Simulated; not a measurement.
# AlH3 (triplet): correlated methods under varied settings at distance Al1–H3 = 3.981 Å

What do other methods and options give for AlH3 (triplet) at this geometry, and how long do they take?

Computed with an electronic-structure code, Gaussian basis. Level: the settings change from run to run.

14 further runs of the same task are left out: 1 for a mislabelled method, 8 that didn't finish, 5 set aside as unsound or not needed.

**1. What is computed**

The geometry derives from a PBE0/def2-TZVP stationary point (not a proven minimum). One bond is set to the value named and the two fragments are kept rigid.

4 atoms, charge 0, spin multiplicity 3.

Atoms are counted from 1 here; the program's logs count them from 0.

Bond lengths: Al1–H2 1.590 Å, Al1–H4 1.843 Å. Angles: H2–Al1–H4 101.8°.

**2. HF/STO-3G**

in.yaml

```yaml
crystal:
  periodic: [false, false, false]
  atoms:
    - {symbol: Al, position_ang: [-0.016394, 0.089386, -0.163939]}
    - {symbol: H, position_ang: [-0.016394, -1.357436, -0.822288]}
    - {symbol: H, position_ang: [0.892292, -0.740531, 3.622073]}
    - {symbol: H, position_ang: [-0.437044, -0.294800, 1.588685]}
basis:
  gaussian: {orbitals: STO-3G, point_charges: [{charge: -1.00, position_ang: [5.404, -0.154, 0.609]}]}
magnetization: {spin_polarized: true, initial_magnetization: 2}
hamiltonian: {xc: hf}
output: {forces: true, orbitals: {seedname: orbitals}}
```

On the command line:

```
dft run in.yaml --threads 1 --pin off --events-out ev --progress --plain --max-ram 2393MiB
```

The log of the run:

```text
Functional definition: HF
  name "HF"
  cite "Fock, Z. Phys. 61, 126 (1930) doi:10.1007/BF01340294"
  parent pbe
  exchange = exact_x
  correlation = 0
126 factors; integrals over basis functions are off by at most 2.9e-5 eV
mean field evaluation 1: about -6542.5359 eV, gradient 1.1e1 eV
mean field evaluation 2: about -6542.5481 eV, gradient 1.1e1 eV
mean field evaluation 4: about -6544.5480 eV, gradient 1.3e0 eV
mean field evaluation 8: about -6544.5963 eV, gradient 1.9e-4 eV
mean field -6544.59468489 eV, -240.5094185839 hartree, gradient 2.3e-5 eV, S^2 2.016764; 0 other end points of the search recorded, 0 dependent functions left out
the calculation of the forces begins
reference -6544.59468489 eV, -240.5094185839 hartree; 9, 7 occupied and 3, 5 virtual orbitals, 126 factors
Total energy: -6544.59468489 eV, -240.5094185839 hartree
Atom 0 at    -0.016394     0.089386    -0.163939 Å, force    -0.883638    -3.201689     3.885984 eV/Å
Atom 1 at    -0.016394    -1.357436    -0.822288 Å, force     0.025712     1.797089     0.229014 eV/Å
Atom 2 at     0.892292    -0.740531     3.622073 Å, force     0.039768    -0.012864     0.064146 eV/Å
Atom 3 at    -0.437044    -0.294800     1.588685 Å, force     0.880730     1.380724    -4.147063 eV/Å
Dipole moment:     0.162252     0.459848    -0.336243 e Å
```

It took 0.06 s on 1 thread of Arm Neoverse V2, shared host.

From the report: ⟨S²⟩ of the determinant 2.017 (pure triplet: 2.00).

**3. CCSDT(Q) on UHF/6-31G**

Changes to in.yaml since step 2:

```diff
@@ -8,5 +8,5 @@
 basis:
-  gaussian: {orbitals: STO-3G, point_charges: [{charge: -1.00, position_ang: [5.404, -0.154, 0.609]}]}
+  gaussian: {orbitals: 6-31G}
 magnetization: {spin_polarized: true, initial_magnetization: 2}
-hamiltonian: {xc: hf}
-output: {forces: true, orbitals: {seedname: orbitals}}
+correlation: {method: ccsdt_q, electrons: outside_noble_gas}
+scf: {lower_state_search: off}
```

Same command.

The log of the run (excerpt; [...] marks lines left out):

```text
Functional definition: HF
  name "HF"
  cite "Fock, Z. Phys. 61, 126 (1930) doi:10.1007/BF01340294"
  parent pbe
[...]
395 factors; integrals over basis functions are off by at most 1.6e-7 eV
[...]
mean field -6625.25243967 eV, -243.4735364005 hartree, gradient 2.3e-6 eV, S^2 2.003863; 0 other end points of the search recorded, 0 dependent functions left out
5 core orbitals not correlated: weight in the atoms' cores, before any rotation towards them, 1.000 or more for the frozen orbitals, at most 0.000 for the correlated occupied ones
reference -6625.25243967 eV, -243.4735364005 hartree; 4, 2 occupied and 10, 12 virtual orbitals, 395 factors
second order -0.85228639 eV of doubles, -0.00000000 eV of singles
cycle   1  -1.11476445 eV  change   -2.6e-1 eV  update   5.4e-2
[...]
cycle  18  -1.32201550 eV  change    4.9e-7 eV  update   3.0e-7
perturbative correction -0.00019483 eV, -0.0000071599 hartree
Total energy: -6626.57465000 eV, -243.5221267339 hartree
Checks for a lower state left out: stability, starts, cluster_reference, orbital_swaps, neighbouring_geometries, increment
```

Run time: 0.42 s. Hardware: 1 thread of Arm Neoverse V2, shared host.

From the report: ⟨S²⟩ of the determinant 2.004 (pure triplet: 2.00); correlation -1.3222 eV; T1 0.016; largest double amplitude 0.04.

**4. MP2 on UHF/def2-mTZVP**

Changes to in.yaml since step 3:

```diff
@@ -8,5 +8,5 @@
 basis:
-  gaussian: {orbitals: 6-31G}
+  gaussian: {orbitals: def2-mTZVP}
 magnetization: {spin_polarized: true, initial_magnetization: 2}
-correlation: {method: ccsdt_q, electrons: outside_noble_gas}
-scf: {lower_state_search: off}
+correlation: {method: mp2, electrons: valence}
+accuracy: high
```

Launched as before.

The log of the run:

```text
Functional definition: HF
  name "HF"
  cite "Fock, Z. Phys. 61, 126 (1930) doi:10.1007/BF01340294"
  parent pbe
  exchange = exact_x
  correlation = 0
550 factors; integrals over basis functions are off by at most 3.5e-9 eV
mean field evaluation 1: about -6624.9937 eV, gradient 7.4e0 eV
mean field evaluation 2: about -6624.9947 eV, gradient 7.4e0 eV
mean field evaluation 4: about -6626.1290 eV, gradient 9.2e-1 eV
mean field evaluation 8: about -6626.1528 eV, gradient 3.1e-3 eV
mean field -6626.15280439 eV, -243.5066241936 hartree, gradient 2.0e-8 eV, S^2 2.005983; 0 other end points of the search recorded, 0 dependent functions left out
5 core orbitals not correlated: weight in the atoms' cores, before any rotation towards them, 1.000 or more for the frozen orbitals, at most 0.000 for the correlated occupied ones
reference -6626.15280439 eV, -243.5066241936 hartree; 4, 2 occupied and 22, 24 virtual orbitals, 550 factors
second order -1.07231586 eV of doubles, -0.00000000 eV of singles
Total energy: -6627.22512025 eV, -243.5460310747 hartree
```

It took 0.18 s on 1 thread of Arm Neoverse V2, shared host.

From the report: ⟨S²⟩ of the determinant 2.006 (pure triplet: 2.00).

**5. CISD/x2c-TZVPPall**

Changes to in.yaml since step 4:

```diff
@@ -8,5 +8,4 @@
 basis:
-  gaussian: {orbitals: def2-mTZVP}
-magnetization: {spin_polarized: true, initial_magnetization: 2}
-correlation: {method: mp2, electrons: valence}
-accuracy: high
+  gaussian: {orbitals: x2c-TZVPPall}
+magnetization: {spin_polarized: false, initial_magnetization: 2}
+correlation: {active_space: {ras: {orbitals: [2, 2, 75], electrons: 6, max_holes: 2, max_particles: 2}, fixed_orbitals: true}}
```

Same command.

The log of the run:

```text
Functional definition: HF
  name "HF"
  cite "Fock, Z. Phys. 61, 126 (1930) doi:10.1007/BF01340294"
  parent pbe
  exchange = exact_x
  correlation = 0
462 factors; integrals over basis functions are off by at most 9.2e-4 eV
mean field evaluation 1: about -6636.8698 eV, gradient 9.1e0 eV
mean field evaluation 2: about -6636.8734 eV, gradient 9.1e0 eV
mean field evaluation 4: about -6638.1754 eV, gradient 1.3e0 eV
mean field evaluation 8: about -6638.2044 eV, gradient 4.3e-2 eV
mean field evaluation 16: about -6635.7453 eV, gradient 1.1e1 eV
mean field -6638.20439571 eV, -243.9495120057 hartree, gradient 3.0e-6 eV, S^2 2.000000; 1 other end points of the search recorded, 0 dependent functions left out
reference -6638.20439571 eV, -243.9495120057 hartree; 9, 7 occupied and 75, 77 virtual orbitals, 462 factors
state -6640.60529180 eV, -244.0377433097 hartree
Total energy: -6640.60529180 eV, -244.0377433097 hartree
Relativity: scalar
```

It took 4.2 s on 1 thread of Arm Neoverse V2, shared host; peak memory 0.4 GiB.

From the report: 221,791 determinants.

**6. NEVPT2(2,10)/cc-pVDZ**

Changes to in.yaml since step 5:

```diff
@@ -8,4 +8,4 @@
 basis:
-  gaussian: {orbitals: x2c-TZVPPall}
+  gaussian: {orbitals: cc-pVDZ}
 magnetization: {spin_polarized: false, initial_magnetization: 2}
-correlation: {active_space: {ras: {orbitals: [2, 2, 75], electrons: 6, max_holes: 2, max_particles: 2}, fixed_orbitals: true}}
+correlation: {method: sc_nevpt2, electrons: all, active_space: {window: {electrons: 2, orbitals: 10}}}
```

The command is unchanged.

The log of the run:

```text
Functional definition: HF
  name "HF"
  cite "Fock, Z. Phys. 61, 126 (1930) doi:10.1007/BF01340294"
  parent pbe
  exchange = exact_x
  correlation = 0
310 factors; integrals over basis functions are off by at most 9.8e-4 eV
mean field evaluation 1: about -6624.9976 eV, gradient 8.2e0 eV
mean field evaluation 2: about -6624.9995 eV, gradient 8.2e0 eV
mean field evaluation 4: about -6626.1455 eV, gradient 1.2e0 eV
mean field evaluation 8: about -6626.1738 eV, gradient 2.2e-4 eV
mean field evaluation 16: about -6626.1527 eV, gradient 1.3e0 eV
mean field -6626.17383940 eV, -243.5073972159 hartree, gradient 2.1e-6 eV, S^2 2.000000; 1 other end points of the search recorded, 0 dependent functions left out
reference -6626.17383940 eV, -243.5073972159 hartree; 9, 7 occupied and 24, 26 virtual orbitals, 310 factors
state -6626.17562420 eV, -243.5074628060 hartree
state -6626.17562420 eV, -243.5074628060 hartree; corrected -6627.74799530 eV, -243.5652463785 hartree
WARN: 8 active orbitals are nearly empty or full. The corrections depend on them more than the energy does, and are more stable in an active space without them
Total energy: -6627.74799530 eV, -243.5652463785 hartree
```

Run time: 8 s. Hardware: 1 thread of Arm Neoverse V2, shared host.

From the report: 100 determinants; active occupations 1.00, 1.00, 0.00, 0.00, 0.00, 0.00, 0.00, 0.00, 0.00, 0.00. The report marks this result as in doubt.

**7. CCSD(T)/cc-pVDZ**

Changes to in.yaml since step 6:

```diff
@@ -9,3 +9,5 @@
   gaussian: {orbitals: cc-pVDZ}
-magnetization: {spin_polarized: false, initial_magnetization: 2}
-correlation: {method: sc_nevpt2, electrons: all, active_space: {window: {electrons: 2, orbitals: 10}}}
+magnetization: {spin_polarized: true, initial_magnetization: 2}
+hamiltonian: {xc: {name: PBE}}
+correlation: {method: ccsd_t, electrons: all}
+scf: {lower_state_search: off}
```

The command is unchanged.

The log of the run (excerpt; [...] marks lines left out):

```text
Functional definition: PBE
  name "PBE"
  cite "Perdew, Burke & Ernzerhof, Phys. Rev. Lett. 77, 3865 (1996) doi:10.1103/PhysRevLett.77.3865"
  parent pbe
[...]
310 factors; integrals over basis functions are off by at most 9.8e-4 eV
[...]
mean field -6636.75820293 eV, -243.8963654015 hartree, gradient 7.0e-7 eV, S^2 2.001650; 0 other end points of the search recorded, 0 dependent functions left out
reference -6625.89956940 eV, -243.4973179794 hartree; 9, 7 occupied and 24, 26 virtual orbitals, 310 factors
second order -1.82592060 eV of doubles, -0.21886283 eV of singles
cycle   1  -2.38139059 eV  change   -3.4e-1 eV  update   4.8e-2
[...]
cycle  10  -2.52766132 eV  change   -4.0e-6 eV  update   1.4e-5
perturbative correction -0.04589098 eV, -0.0016864624 hartree
Total energy: -6628.47312170 eV, -243.5918942820 hartree
Checks for a lower state left out: stability, starts, cluster_reference, orbital_swaps, neighbouring_geometries, increment
```

It took 0.84 s on 1 thread of Arm Neoverse V2, shared host.

From the report: ⟨S²⟩ of the determinant 2.002 (pure triplet: 2.00); correlation -2.5736 eV; T1 0.017; largest double amplitude 0.04. The orbitals are Kohn-Sham ones, so correlation energy and T1 don't compare with those on Hartree-Fock orbitals.

**8. MRCISD+Q(4,7)/cc-pVDZ**

Changes to in.yaml since step 7:

```diff
@@ -9,5 +9,4 @@
   gaussian: {orbitals: cc-pVDZ}
-magnetization: {spin_polarized: true, initial_magnetization: 2}
-hamiltonian: {xc: {name: PBE}}
-correlation: {method: ccsd_t, electrons: all}
-scf: {lower_state_search: off}
+magnetization: {spin_polarized: false, initial_magnetization: 2}
+correlation: {method: fic_mrcisd_q, electrons: outside_noble_gas, active_space: {window: {electrons: 4, orbitals: 7}}}
+scf: {lower_state_search: light}
```

Same command.

The log of the run (excerpt; [...] marks lines left out):

```text
Functional definition: HF
  name "HF"
  cite "Fock, Z. Phys. 61, 126 (1930) doi:10.1007/BF01340294"
  parent pbe
[...]
310 factors; integrals over basis functions are off by at most 9.8e-4 eV
[...]
mean field -6626.17383940 eV, -243.5073972159 hartree, gradient 2.1e-6 eV, S^2 2.000000; 1 other end points of the search recorded, 0 dependent functions left out
reference -6626.17383940 eV, -243.5073972159 hartree; 9, 7 occupied and 24, 26 virtual orbitals, 310 factors
state -6627.00378031 eV, -243.5378969820 hartree
contracted CI cycle   1: correlation 0.00000000 eV, 0.0000000000 hartree, residual 7.72e0 eV
contracted CI cycle   2: correlation -1.20060823 eV, -0.0441215387 hartree, residual 1.87e0 eV
contracted CI cycle   3: correlation -1.28006787 eV, -0.0470416266 hartree, residual 7.61e-1 eV
contracted CI cycle   4: correlation -1.29375806 eV, -0.0475447317 hartree, residual 3.58e-1 eV
contracted CI cycle   5: correlation -1.29638780 eV, -0.0476413728 hartree, residual 1.52e-1 eV
contracted CI cycle   6: correlation -1.29685524 eV, -0.0476585512 hartree, residual 6.94e-2 eV
contracted CI cycle   7: correlation -1.29695314 eV, -0.0476621486 hartree, residual 3.26e-2 eV
contracted CI cycle   8: correlation -1.29697373 eV, -0.0476629053 hartree, residual 1.47e-2 eV
contracted CI cycle   9: correlation -1.29697856 eV, -0.0476630829 hartree, residual 8.12e-3 eV
contracted CI cycle  10: correlation -1.29697990 eV, -0.0476631321 hartree, residual 3.82e-3 eV
contracted CI cycle  11: correlation -1.29698020 eV, -0.0476631431 hartree, residual 1.80e-3 eV
contracted CI cycle  12: correlation -1.29698026 eV, -0.0476631453 hartree, residual 7.72e-4 eV
state -6627.00378031 eV, -243.5378969820 hartree; corrected -6628.35371717 eV, -243.5875062465 hartree
Total energy: -6628.35371717 eV, -243.5875062465 hartree
```

Wall time 1.5 s (1 thread of Arm Neoverse V2, shared host).

From the report: 441 determinants; active occupations 1.95, 1.00, 1.00, 0.03, 0.01, 0.01, 0.00.

**9. CISDT/cc-pVDZ**

Changes to in.yaml since step 8:

```diff
@@ -10,3 +10,2 @@
 magnetization: {spin_polarized: false, initial_magnetization: 2}
-correlation: {method: fic_mrcisd_q, electrons: outside_noble_gas, active_space: {window: {electrons: 4, orbitals: 7}}}
-scf: {lower_state_search: light}
+correlation: {active_space: {ras: {orbitals: [2, 2, 24], electrons: 6, max_holes: 3, max_particles: 3}, fixed_orbitals: true}}
```

Same command.

The log of the run:

```text
Functional definition: HF
  name "HF"
  cite "Fock, Z. Phys. 61, 126 (1930) doi:10.1007/BF01340294"
  parent pbe
  exchange = exact_x
  correlation = 0
310 factors; integrals over basis functions are off by at most 9.8e-4 eV
mean field evaluation 1: about -6624.9976 eV, gradient 8.2e0 eV
mean field evaluation 2: about -6624.9995 eV, gradient 8.2e0 eV
mean field evaluation 4: about -6626.1455 eV, gradient 1.2e0 eV
mean field evaluation 8: about -6626.1738 eV, gradient 2.2e-4 eV
mean field evaluation 16: about -6626.1527 eV, gradient 1.3e0 eV
mean field -6626.17383940 eV, -243.5073972159 hartree, gradient 2.1e-6 eV, S^2 2.000000; 1 other end points of the search recorded, 0 dependent functions left out
reference -6626.17383940 eV, -243.5073972159 hartree; 9, 7 occupied and 24, 26 virtual orbitals, 310 factors
state -6628.31045473 eV, -243.5859163811 hartree
Total energy: -6628.31045473 eV, -243.5859163811 hartree
```

Wall time 0.99 s (1 thread of Arm Neoverse V2, shared host).

From the report: 337,808 determinants.

**10. BCCD on UHF/cc-pVDZ**

Changes to in.yaml since step 9:

```diff
@@ -9,3 +9,4 @@
   gaussian: {orbitals: cc-pVDZ}
-magnetization: {spin_polarized: false, initial_magnetization: 2}
-correlation: {active_space: {ras: {orbitals: [2, 2, 24], electrons: 6, max_holes: 3, max_particles: 3}, fixed_orbitals: true}}
+magnetization: {spin_polarized: true, initial_magnetization: 2}
+correlation: {method: bccd, electrons: valence, diis_vectors: 12}
+output: {forces: true}
```

Same command.

The log of the run (excerpt; [...] marks lines left out):

```text
Functional definition: HF
  name "HF"
  cite "Fock, Z. Phys. 61, 126 (1930) doi:10.1007/BF01340294"
  parent pbe
[...]
310 factors; integrals over basis functions are off by at most 9.8e-4 eV
[...]
mean field -6626.21028027 eV, -243.5087363933 hartree, gradient 3.7e-6 eV, S^2 2.007748; 2 other end points of the search recorded, 0 dependent functions left out
determinant -6626.21028027 eV, -243.5087363933 hartree, with singles and doubles -6628.30719816 eV, -243.5857967046 hartree
determinant -6623.92932411 eV, -243.4249128004 hartree, with singles and doubles -6626.08033524 eV, -243.5039610015 hartree
determinant -6623.12243401 eV, -243.3952601362 hartree, with singles and doubles -6624.75768969 eV, -243.4553546741 hartree
5 core orbitals not correlated: weight in the atoms' cores, before any rotation towards them, 1.000 or more for the frozen orbitals, at most 0.000 for the correlated occupied ones
reference -6626.21028027 eV, -243.5087363933 hartree; 4, 2 occupied and 24, 26 virtual orbitals, 310 factors
second order -1.53711181 eV of doubles, -0.00000000 eV of singles
cycle   1  -2.09603196 eV  change    8.9e-4 eV  update   3.2e-3
[...]
cycle  11  -2.09531321 eV  change    1.2e-7 eV  update   8.7e-7
[...]
Total energy: -6628.30559348 eV, -243.5857377337 hartree
Atom 0 at    -0.016394     0.089386    -0.163939 Å, force    -0.530807    -0.740798     2.097367 eV/Å
Atom 1 at    -0.016394    -1.357436    -0.822288 Å, force     0.109379    -0.025903    -0.527679 eV/Å
Atom 2 at     0.892292    -0.740531     3.622073 Å, force     0.041630    -0.012186     0.068422 eV/Å
Atom 3 at    -0.437044    -0.294800     1.588685 Å, force     0.379798     0.778887    -1.638110 eV/Å
Dipole moment:     0.057389     0.207997    -0.216320 e Å
```

Wall time 0.99 s (1 thread of Arm Neoverse V2, shared host).

From the report: ⟨S²⟩ of the determinant 2.008 (pure triplet: 2.00); correlation -2.0953 eV; largest double amplitude 0.04.

**11. All runs side by side**

Where basis and cores are those of an earlier FCI/cc-pVDZ run (-6628.3595 eV), and the state is the same kind, the miss against it is given. † marks a result that the program doubts.

| level | correlated | functions | energy (eV) | from FCI (meV) | time |
| --- | --- | --- | --- | --- | --- |
| HF/STO-3G (beside a point charge) |  | 12 | -6544.5947 |  | 0.06 s |
| CCSDT(Q) on UHF/6-31G | outside noble gas | 19 | -6626.5746 |  | 0.42 s |
| MP2 on UHF/def2-mTZVP | valence | 31 | -6627.2251 |  | 0.18 s |
| CISD/x2c-TZVPPall | outside noble gas | 84 | -6640.6053 |  | 4.2 s |
| NEVPT2(2,10)/cc-pVDZ † | all | 33 | -6627.7480 |  | 8 s |
| CCSD(T)/cc-pVDZ (on PBE orbitals) | all | 33 | -6628.4731 |  | 0.84 s |
| MRCISD+Q(4,7)/cc-pVDZ | outside noble gas | 33 | -6628.3537 | 5.8 | 1.5 s |
| CISDT/cc-pVDZ | outside noble gas | 33 | -6628.3105 | 49.1 | 0.99 s |
| BCCD on UHF/cc-pVDZ | valence | 33 | -6628.3056 | 53.9 | 0.99 s |

**12. Results**

| quantity | value |
| --- | --- |
| runs | 9 |
| quickest | HF/STO-3G (beside a point charge), 0.06 s |
| slowest | NEVPT2(2,10)/cc-pVDZ †, 8 s |

What this shows: Total energies in different bases, with other cores or another treatment of relativity can't be set against each other. NEVPT2(2,10)/cc-pVDZ † took 134 times as long as HF/STO-3G (beside a point charge); the jobs differ in more than the method. Among the correlated runs with a miss given, it spans +6 to +54 meV.
